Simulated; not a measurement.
# BNH (quartet): the correlation ladder at scale of all distances = 1.285, cc-pVDZ

Aim: climb from Hartree-Fock through coupled cluster and multireference methods for BNH (quartet) at one geometry and basis, and see what each rung misses.

Computed with an electronic-structure code, Gaussian basis. Level: cc-pVDZ, core rule «outside noble gas», up to 2 orbitals frozen.

The runs, in order: UHF; CCSD(T) on ROHF; CCSD(T) on UHF; BCCD(T) on ROHF; CISD; CCSDT(Q) on ROHF; CCSDT(Q) on UHF; CASSCF and MRCISD+Q, 5 electrons in 5 orbitals; CASSCF and NEVPT2, 5 electrons in 5 orbitals; CASSCF and MRCISD+Q, 9 electrons in 9 orbitals; CASSCF and MRCISD+Q(relaxed), 9 electrons in 9 orbitals; CASSCF and NEVPT2, 9 electrons in 9 orbitals.

13 further runs of the same task are left out: 1 for a mislabelled method, 10 that didn't finish, 2 set aside as unsound or not needed.

## (1) What is computed

The geometry derives from a PBE0/def2-TZVP stationary point (not a proven minimum). All distances are scaled together.

3 atoms, charge 0, spin multiplicity 4.

Atoms are counted from 1 here; the program's logs count them from 0.

No contacts short enough for the rule that draws bonds.

Coordinates:

| atom | x (Å) | y (Å) | z (Å) |
| --- | --- | --- | --- |
| B1 | 0.00000 | 0.10248 | 1.10995 |
| N2 | 0.00000 | -0.15114 | -0.75549 |
| H3 | 0.00000 | 1.00107 | -1.40665 |

In the tables R marks a restricted open-shell determinant and U an unrestricted one; 'valence' is the active space of 9 electrons in 9 orbitals; 'pair' is the active space of 5 electrons in 5 orbitals; energies count from the table's Hartree-Fock row.

## (2) UHF

Contents of in.yaml:

```yaml
crystal:
  periodic: [false, false, false]
  atoms:
    - {symbol: B, position_ang: [0.000000, 0.102481, 1.109951]}
    - {symbol: N, position_ang: [0.000000, -0.151138, -0.755486]}
    - {symbol: H, position_ang: [0.000000, 1.001073, -1.406649]}
basis:
  gaussian: {orbitals: cc-pVDZ}
magnetization: {spin_polarized: true, initial_magnetization: 3}
hamiltonian: {xc: hf}
output: {orbitals: {seedname: orbitals}}
```

Launch:

```sh
$ dft run in.yaml --threads 1 --pin off --events-out ev --progress --plain --max-ram 2393MiB
```

Log:

```text
Functional definition: HF
  name "HF"
  cite "Fock, Z. Phys. 61, 126 (1930) doi:10.1007/BF01340294"
  parent pbe
  exchange = exact_x
  correlation = 0
315 factors; integrals over basis functions are off by at most 1.2e-3 eV
mean field evaluation 1: about -2159.7978 eV, gradient 9.1e0 eV
mean field evaluation 2: about -2159.7993 eV, gradient 9.1e0 eV
mean field evaluation 4: about -2161.6696 eV, gradient 3.1e0 eV
mean field evaluation 8: about -2162.1355 eV, gradient 5.5e-1 eV
mean field evaluation 16: about -2162.1625 eV, gradient 4.3e-1 eV
mean field evaluation 32: about -2162.1659 eV, gradient 2.1e-3 eV
mean field evaluation 64: about -2162.0617 eV, gradient 2.8e0 eV
mean field evaluation 96: about -2162.1632 eV, gradient 2.7e-3 eV
mean field evaluation 128: about -2162.1652 eV, gradient 1.1e-2 eV
mean field evaluation 160: about -2162.1603 eV, gradient 4.4e-1 eV
mean field evaluation 192: about -2162.1631 eV, gradient 4.4e-4 eV
mean field -2162.16594499 eV, -79.4581329095 hartree, gradient 7.8e-6 eV, S^2 3.896214; 7 other end points of the search recorded, 0 dependent functions left out
reference -2162.16594499 eV, -79.4581329095 hartree; 8, 5 occupied and 25, 28 virtual orbitals, 315 factors
Total energy: -2162.16594499 eV, -79.4581329095 hartree
```

Wall time 1.1 s (1 thread of Arm Neoverse V1, shared host).

From the report: ⟨S²⟩ of the determinant 3.896 (pure quartet: 3.75).

## (3) CCSD(T) on ROHF

Edit in.yaml of step 2 so:

```diff
@@ -8,4 +8,4 @@
   gaussian: {orbitals: cc-pVDZ}
-magnetization: {spin_polarized: true, initial_magnetization: 3}
-hamiltonian: {xc: hf}
-output: {orbitals: {seedname: orbitals}}
+magnetization: {spin_polarized: false, initial_magnetization: 3}
+correlation: {method: ccsd_t, electrons: outside_noble_gas}
+output: {forces: true}
```

Launched as before.

Log, shortened:

```text
Functional definition: HF
  name "HF"
  cite "Fock, Z. Phys. 61, 126 (1930) doi:10.1007/BF01340294"
  parent pbe
[...]
315 factors; integrals over basis functions are off by at most 1.2e-3 eV
[...]
mean field -2161.69404501 eV, -79.4407909054 hartree, gradient 1.4e-6 eV, S^2 3.750000; 12 other end points of the search recorded, 0 dependent functions left out
[...]
determinant -2161.69404501 eV, -79.4407909054 hartree, with singles and doubles -2167.77740477 eV, -79.6643502528 hartree
determinant -2161.64146891 eV, -79.4388587693 hartree, with singles and doubles -2167.67368733 eV, -79.6605387076 hartree
determinant -2159.93684652 eV, -79.3762150519 hartree, with singles and doubles -2165.76332111 eV, -79.5903340435 hartree
determinant -2159.43607604 eV, -79.3578120762 hartree, with singles and doubles -2165.06765370 eV, -79.5647687379 hartree
[...]
2 core orbitals not correlated: weight in the atoms' cores, before any rotation towards them, 1.000 or more for the frozen orbitals, at most 0.000 for the correlated occupied ones
reference -2161.69404501 eV, -79.4407909054 hartree; 6, 3 occupied and 25, 28 virtual orbitals, 315 factors
second order -5.03245838 eV of doubles, -0.13999003 eV of singles
cycle   1  -6.09156307 eV  change   -3.5e-7 eV  update   3.8e-6
[...]
cycle  13  -6.09156079 eV  change   -1.2e-8 eV  update   1.7e-8
perturbative correction -0.24634072 eV, -0.0090528544 hartree
[...]
the multipliers restart with 30 DIIS vectors
Total energy: -2168.03194652 eV, -79.6737044898 hartree
Atom 0 at     0.000000     0.102481     1.109951 Å, force    -0.000000     0.035594    -2.182488 eV/Å
Atom 1 at     0.000000    -0.151138    -0.755486 Å, force     0.000000     3.418954    -0.307848 eV/Å
Atom 2 at     0.000000     1.001073    -1.406649 Å, force    -0.000000    -3.454548     2.490336 eV/Å
Dipole moment:     0.000000     0.182606    -0.150591 e Å
```

Wall time 9 s (1 thread of Arm Neoverse V1, shared host).

From the report: correlation -6.3379 eV; T1 0.059; largest double amplitude 0.07.

## (4) CCSD(T) on UHF

Edit in.yaml of step 3 so:

```diff
@@ -8,3 +8,3 @@
   gaussian: {orbitals: cc-pVDZ}
-magnetization: {spin_polarized: false, initial_magnetization: 3}
+magnetization: {spin_polarized: true, initial_magnetization: 3}
 correlation: {method: ccsd_t, electrons: outside_noble_gas}
```

The command is unchanged.

Log, shortened:

```text
Functional definition: HF
  name "HF"
  cite "Fock, Z. Phys. 61, 126 (1930) doi:10.1007/BF01340294"
  parent pbe
[...]
315 factors; integrals over basis functions are off by at most 1.2e-3 eV
[...]
mean field -2162.16594499 eV, -79.4581329095 hartree, gradient 9.9e-9 eV, S^2 3.896215; 15 other end points of the search recorded, 0 dependent functions left out
determinant -2162.16594499 eV, -79.4581329095 hartree, with singles and doubles -2167.79154657 eV, -79.6648699546 hartree
determinant -2162.16312731 eV, -79.4580293617 hartree, with singles and doubles -2167.83072236 eV, -79.6663096382 hartree
determinant -2162.16073693 eV, -79.4579415170 hartree, with singles and doubles -2167.72456231 eV, -79.6624083284 hartree
determinant -2160.05882290 eV, -79.3806976010 hartree, with singles and doubles -2165.76514104 eV, -79.5904009250 hartree
[...]
determinant -2162.16073693 eV, -79.4579415170 hartree, with singles and doubles -2167.72900283 eV, -79.6625715143 hartree
2 core orbitals not correlated: weight in the atoms' cores, before any rotation towards them, 1.000 or more for the frozen orbitals, at most 0.000 for the correlated occupied ones
reference -2162.16312731 eV, -79.4580293617 hartree; 6, 3 occupied and 25, 28 virtual orbitals, 315 factors
second order -4.55761728 eV of doubles, -0.00000000 eV of singles
cycle   1  -5.67056154 eV  change    4.0e-7 eV  update   2.7e-6
[...]
cycle   3  -5.67056422 eV  change   -7.6e-7 eV  update   1.0e-6
perturbative correction -0.19763335 eV, -0.0072628916 hartree
[...]
Total energy: -2168.03132488 eV, -79.6736816450 hartree
Atom 0 at     0.000000     0.102481     1.109951 Å, force     0.000000     0.032913    -2.202002 eV/Å
Atom 1 at     0.000000    -0.151138    -0.755486 Å, force    -0.000000     3.460563    -0.310289 eV/Å
Atom 2 at     0.000000     1.001073    -1.406649 Å, force     0.000000    -3.493475     2.512290 eV/Å
Dipole moment:    -0.000000     0.184841    -0.147990 e Å
```

Wall time 3.7 s (1 thread of Arm Neoverse V1, shared host).

From the report: ⟨S²⟩ of the determinant 3.883 (pure quartet: 3.75); correlation -5.8682 eV; T1 0.039; largest double amplitude 0.07.

## (5) BCCD(T) on ROHF

Edit in.yaml of step 4 so:

```diff
@@ -8,4 +8,3 @@
   gaussian: {orbitals: cc-pVDZ}
-magnetization: {spin_polarized: true, initial_magnetization: 3}
-correlation: {method: ccsd_t, electrons: outside_noble_gas}
-output: {forces: true}
+magnetization: {spin_polarized: false, initial_magnetization: 3}
+correlation: {method: bccd_t, electrons: outside_noble_gas}
```

Launched as before.

Log, shortened:

```text
Functional definition: HF
  name "HF"
  cite "Fock, Z. Phys. 61, 126 (1930) doi:10.1007/BF01340294"
  parent pbe
[...]
315 factors; integrals over basis functions are off by at most 1.2e-3 eV
[...]
mean field -2161.69404501 eV, -79.4407909054 hartree, gradient 1.4e-6 eV, S^2 3.750000; 12 other end points of the search recorded, 0 dependent functions left out
[...]
determinant -2161.69404501 eV, -79.4407909054 hartree, with singles and doubles -2167.77740477 eV, -79.6643502528 hartree
determinant -2161.64146891 eV, -79.4388587693 hartree, with singles and doubles -2167.67368733 eV, -79.6605387076 hartree
determinant -2159.93684652 eV, -79.3762150519 hartree, with singles and doubles -2165.76332111 eV, -79.5903340435 hartree
determinant -2159.43607604 eV, -79.3578120762 hartree, with singles and doubles -2165.06765370 eV, -79.5647687379 hartree
determinant -2158.96752375 eV, -79.3405930970 hartree, with singles and doubles -2165.02070359 eV, -79.5630433530 hartree
determinant -2161.69404501 eV, -79.4407909054 hartree, with singles and doubles -2167.78560773 eV, -79.6646517064 hartree
determinant -2161.64146891 eV, -79.4388587693 hartree, with singles and doubles -2167.67902299 eV, -79.6607347891 hartree
[...]
2 core orbitals not correlated: weight in the atoms' cores, before any rotation towards them, 1.000 or more for the frozen orbitals, at most 0.000 for the correlated occupied ones
reference -2161.69404501 eV, -79.4407909054 hartree; 6, 3 occupied and 25, 28 virtual orbitals, 315 factors
second order -5.03245838 eV of doubles, -0.13999003 eV of singles
cycle   1  -6.10161636 eV  change   -1.0e-2 eV  update   3.0e-2
[...]
cycle  14  -6.10715350 eV  change   -4.4e-6 eV  update   3.4e-6
perturbative correction -0.22819347 eV, -0.0083859555 hartree
Total energy: -2168.02939198 eV, -79.6736106123 hartree
```

It took 2.9 s on 1 thread of Arm Neoverse V1, shared host.

From the report: correlation -6.3353 eV; largest double amplitude 0.07.

## (6) CISD

Edit in.yaml of step 5 so:

```diff
@@ -9,2 +9,2 @@
 magnetization: {spin_polarized: false, initial_magnetization: 3}
-correlation: {method: bccd_t, electrons: outside_noble_gas}
+correlation: {active_space: {ras: {orbitals: [3, 3, 25], electrons: 9, max_holes: 2, max_particles: 2}, fixed_orbitals: true}}
```

Same command.

Log:

```text
Functional definition: HF
  name "HF"
  cite "Fock, Z. Phys. 61, 126 (1930) doi:10.1007/BF01340294"
  parent pbe
  exchange = exact_x
  correlation = 0
315 factors; integrals over basis functions are off by at most 1.2e-3 eV
mean field evaluation 1: about -2160.4193 eV, gradient 8.6e0 eV
mean field evaluation 2: about -2160.4206 eV, gradient 8.6e0 eV
mean field evaluation 4: about -2161.5206 eV, gradient 1.3e0 eV
mean field evaluation 8: about -2161.5534 eV, gradient 2.4e-1 eV
mean field evaluation 16: about -2161.6940 eV, gradient 1.0e-2 eV
mean field evaluation 32: about -2161.5403 eV, gradient 9.9e-1 eV
mean field evaluation 64: about -2161.6788 eV, gradient 1.4e-1 eV
mean field evaluation 96: about -2161.6632 eV, gradient 1.4e0 eV
mean field -2161.69404501 eV, -79.4407909054 hartree, gradient 1.4e-6 eV, S^2 3.750000; 8 other end points of the search recorded, 0 dependent functions left out
reference -2161.69404501 eV, -79.4407909054 hartree; 8, 5 occupied and 25, 28 virtual orbitals, 315 factors
state -2167.38065791 eV, -79.6497700747 hartree
Total energy: -2167.38065791 eV, -79.6497700747 hartree
```

It took 2.3 s on 1 thread of Arm Neoverse V1, shared host.

From the report: 39,191 determinants.

## (7) CCSDT(Q) on ROHF

Edit in.yaml of step 6 so:

```diff
@@ -9,2 +9,2 @@
 magnetization: {spin_polarized: false, initial_magnetization: 3}
-correlation: {active_space: {ras: {orbitals: [3, 3, 25], electrons: 9, max_holes: 2, max_particles: 2}, fixed_orbitals: true}}
+correlation: {method: ccsdt_q, electrons: outside_noble_gas}
```

The command is unchanged.

Log, shortened:

```text
Functional definition: HF
  name "HF"
  cite "Fock, Z. Phys. 61, 126 (1930) doi:10.1007/BF01340294"
  parent pbe
[...]
598 factors; integrals over basis functions are off by at most 2.3e-7 eV
[...]
mean field -2161.69407425 eV, -79.4407919797 hartree, gradient 1.4e-6 eV, S^2 3.750000; 12 other end points of the search recorded, 0 dependent functions left out
[...]
determinant -2161.69407425 eV, -79.4407919797 hartree, with singles and doubles -2167.77743075 eV, -79.6643512079 hartree
determinant -2161.64149832 eV, -79.4388598499 hartree, with singles and doubles -2167.67371578 eV, -79.6605397529 hartree
determinant -2159.93687390 eV, -79.3762160579 hartree, with singles and doubles -2165.76334543 eV, -79.5903349373 hartree
determinant -2159.43611273 eV, -79.3578134246 hartree, with singles and doubles -2165.06768731 eV, -79.5647699732 hartree
determinant -2158.96760651 eV, -79.3405961385 hartree, with singles and doubles -2165.02075379 eV, -79.5630451979 hartree
determinant -2161.69407425 eV, -79.4407919797 hartree, with singles and doubles -2167.78563351 eV, -79.6646526535 hartree
determinant -2161.64149832 eV, -79.4388598499 hartree, with singles and doubles -2167.67905211 eV, -79.6607358595 hartree
[...]
2 core orbitals not correlated: weight in the atoms' cores, before any rotation towards them, 1.000 or more for the frozen orbitals, at most 0.000 for the correlated occupied ones
reference -2161.69407425 eV, -79.4407919797 hartree; 6, 3 occupied and 25, 28 virtual orbitals, 598 factors
second order -5.03246861 eV of doubles, -0.13998984 eV of singles
cycle   1  -5.59814104 eV  change   -4.2e-1 eV  update   9.5e-2
[...]
cycle  26  -6.37877483 eV  change   -3.0e-7 eV  update   6.3e-7
perturbative correction -0.02357723 eV, -0.0008664474 hartree
Total energy: -2168.09642631 eV, -79.6760740783 hartree
```

It took 13 s on 1 thread of Arm Neoverse V1, shared host.

From the report: correlation -6.4024 eV; T1 0.066; largest double amplitude 0.09.

## (8) CCSDT(Q) on UHF

Edit in.yaml of step 7 so:

```diff
@@ -8,3 +8,3 @@
   gaussian: {orbitals: cc-pVDZ}
-magnetization: {spin_polarized: false, initial_magnetization: 3}
+magnetization: {spin_polarized: true, initial_magnetization: 3}
 correlation: {method: ccsdt_q, electrons: outside_noble_gas}
```

Same command.

Log, shortened:

```text
Functional definition: HF
  name "HF"
  cite "Fock, Z. Phys. 61, 126 (1930) doi:10.1007/BF01340294"
  parent pbe
[...]
598 factors; integrals over basis functions are off by at most 2.3e-7 eV
[...]
mean field -2162.16597367 eV, -79.4581339637 hartree, gradient 1.0e-8 eV, S^2 3.896215; 15 other end points of the search recorded, 0 dependent functions left out
determinant -2162.16597367 eV, -79.4581339637 hartree, with singles and doubles -2167.79157401 eV, -79.6648709631 hartree
determinant -2162.16315618 eV, -79.4580304227 hartree, with singles and doubles -2167.83074931 eV, -79.6663106286 hartree
determinant -2162.16076622 eV, -79.4579425934 hartree, with singles and doubles -2167.72459192 eV, -79.6624094166 hartree
determinant -2160.05885098 eV, -79.3806986329 hartree, with singles and doubles -2165.76516524 eV, -79.5904018141 hartree
[...]
determinant -2158.86909714 eV, -79.3369759858 hartree, with singles and doubles -2164.94585163 eV, -79.5602925945 hartree
determinant -2162.16597367 eV, -79.4581339637 hartree, with singles and doubles -2167.82939359 eV, -79.6662608070 hartree
determinant -2162.16315618 eV, -79.4580304227 hartree, with singles and doubles -2167.83371560 eV, -79.6664196378 hartree
determinant -2162.16076622 eV, -79.4579425934 hartree, with singles and doubles -2167.72903229 eV, -79.6625725973 hartree
2 core orbitals not correlated: weight in the atoms' cores, before any rotation towards them, 1.000 or more for the frozen orbitals, at most 0.000 for the correlated occupied ones
reference -2162.16315618 eV, -79.4580304227 hartree; 6, 3 occupied and 25, 28 virtual orbitals, 598 factors
second order -4.55762433 eV of doubles, -0.00000000 eV of singles
cycle   1  -5.13719158 eV  change   -5.8e-1 eV  update   9.1e-2
[...]
cycle  25  -5.91533606 eV  change   -2.9e-7 eV  update   7.2e-7
perturbative correction -0.01994677 eV, -0.0007330304 hartree
Total energy: -2168.09843901 eV, -79.6761480436 hartree
```

It took 13 s on 1 thread of Arm Neoverse V1, shared host.

From the report: ⟨S²⟩ of the determinant 3.883 (pure quartet: 3.75); correlation -5.9353 eV; T1 0.042; largest double amplitude 0.08.

## (9) CASSCF and MRCISD+Q, 5 electrons in 5 orbitals

Edit in.yaml of step 8 so:

```diff
@@ -8,3 +8,3 @@
   gaussian: {orbitals: cc-pVDZ}
-magnetization: {spin_polarized: true, initial_magnetization: 3}
-correlation: {method: ccsdt_q, electrons: outside_noble_gas}
+magnetization: {spin_polarized: false, initial_magnetization: 3}
+correlation: {method: fic_mrcisd_q, electrons: outside_noble_gas, active_space: {window: {electrons: 5, orbitals: 5}}}
```

The command is unchanged.

Log, shortened:

```text
Functional definition: HF
  name "HF"
  cite "Fock, Z. Phys. 61, 126 (1930) doi:10.1007/BF01340294"
  parent pbe
[...]
315 factors; integrals over basis functions are off by at most 1.2e-3 eV
[...]
mean field -2161.69404501 eV, -79.4407909054 hartree, gradient 1.4e-6 eV, S^2 3.750000; 8 other end points of the search recorded, 0 dependent functions left out
reference -2161.69404501 eV, -79.4407909054 hartree; 8, 5 occupied and 25, 28 virtual orbitals, 315 factors
state -2162.64987959 eV, -79.4759171781 hartree
contracted CI cycle   1: correlation 0.00000000 eV, 0.0000000000 hartree, residual 1.89e1 eV
contracted CI cycle   2: correlation -4.60643605 eV, -0.1692834026 hartree, residual 3.57e0 eV
contracted CI cycle   3: correlation -4.83269594 eV, -0.1775983000 hartree, residual 1.19e0 eV
contracted CI cycle   4: correlation -4.86148570 eV, -0.1786563043 hartree, residual 4.20e-1 eV
[...]
contracted CI cycle   6: correlation -4.85231781 eV, -0.1783193905 hartree, residual 1.32e-1 eV
contracted CI cycle   7: correlation -4.85270809 eV, -0.1783337329 hartree, residual 4.96e-2 eV
contracted CI cycle   8: correlation -4.85276228 eV, -0.1783357245 hartree, residual 1.86e-2 eV
contracted CI cycle   9: correlation -4.85277045 eV, -0.1783360249 hartree, residual 8.44e-3 eV
contracted CI cycle  10: correlation -4.85277203 eV, -0.1783360827 hartree, residual 3.72e-3 eV
contracted CI cycle  11: correlation -4.85277231 eV, -0.1783360932 hartree, residual 1.53e-3 eV
contracted CI cycle  12: correlation -4.85277236 eV, -0.1783360949 hartree, residual 5.74e-4 eV
state -2162.63069382 eV, -79.4752121142 hartree; corrected -2167.99509719 eV, -79.6723503020 hartree
state -2162.63069382 eV, -79.4752121142 hartree; corrected -2167.99509719 eV, -79.6723503020 hartree
WARN: the results are in doubt because another end's mean lies 0.019 eV lower, and its corrected mean 0.022 eV higher
Total energy: -2167.99509719 eV, -79.6723503020 hartree
In doubt: another end's mean lies 0.019 eV lower, and its corrected mean 0.022 eV higher
```

Run time: 1.6 s. Hardware: 1 thread of Arm Neoverse V1, shared host.

From the report: 17 determinants; active occupations 1.93, 1.00, 1.00, 1.00, 0.07. The program marks this result as in doubt; its last lines say why.

## (10) CASSCF and NEVPT2, 5 electrons in 5 orbitals

Edit in.yaml of step 9 so:

```diff
@@ -9,2 +9,2 @@
 magnetization: {spin_polarized: false, initial_magnetization: 3}
-correlation: {method: fic_mrcisd_q, electrons: outside_noble_gas, active_space: {window: {electrons: 5, orbitals: 5}}}
+correlation: {method: sc_nevpt2, electrons: outside_noble_gas, active_space: {window: {electrons: 5, orbitals: 5}}}
```

The command is unchanged.

Log, shortened:

```text
Functional definition: HF
  name "HF"
  cite "Fock, Z. Phys. 61, 126 (1930) doi:10.1007/BF01340294"
  parent pbe
[...]
315 factors; integrals over basis functions are off by at most 1.2e-3 eV
[...]
mean field -2161.69404501 eV, -79.4407909054 hartree, gradient 1.4e-6 eV, S^2 3.750000; 8 other end points of the search recorded, 0 dependent functions left out
reference -2161.69404501 eV, -79.4407909054 hartree; 8, 5 occupied and 25, 28 virtual orbitals, 315 factors
state -2162.64987959 eV, -79.4759171781 hartree
state -2162.64987959 eV, -79.4759171781 hartree; corrected -2166.97645521 eV, -79.6349158996 hartree
state -2162.63069382 eV, -79.4752121142 hartree
state -2162.63069382 eV, -79.4752121142 hartree; corrected -2166.96694635 eV, -79.6345664554 hartree
state -2162.64987959 eV, -79.4759171781 hartree; corrected -2166.97645521 eV, -79.6349158996 hartree
the orbitals are reached from a further start. From the first start the search ends at -2162.63068566 eV, -79.4752118142 hartree
Total energy: -2166.97645521 eV, -79.6349158996 hartree
```

Wall time 1.2 s (1 thread of Arm Neoverse V1, shared host).

From the report: 25 determinants; active occupations 1.93, 1.00, 1.00, 1.00, 0.06.

(Part 1 of 2 ends here.)
